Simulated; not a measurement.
## How well does each level of theory give the bulk modulus of fcc Pb?

Reference value: 47 GPa (measured, corrected for temperature and zero-point phonon effects; as tabulated in Levämäki et al. (2014), arXiv:1402.3671).

Problem. Which of these levels comes closest to the reference?
(A) PBEsol+SOC
(B) PBEsol
(C) HSE06
(D) PBE

Solution. B, PBEsol

```tsv
level (code)	value (GPa)	cell (Å³/atom)	error (%)
PBE	39.2	32.01	-16.6
PBEsol	47.2	30.02	+0.4
PBEsol+SOC	45.1	30.06	-4.0
HSE06	42.2	31.21	-10.2
```

Closest of these to the reference: PBEsol (+0.4 %). Farthest off: PBE (-16.6 %). Within 5 %: PBEsol, PBEsol+SOC.

Density-functional levels without +SOC have no spin–orbit coupling. Each level is taken at its own relaxed cell. Cutoffs and k meshes differ between the levels. The program's density-functional and Hartree–Fock values are scalar-relativistic unless marked +SOC, with PAW data made under PBE.

Differences are worked out from the printed values.
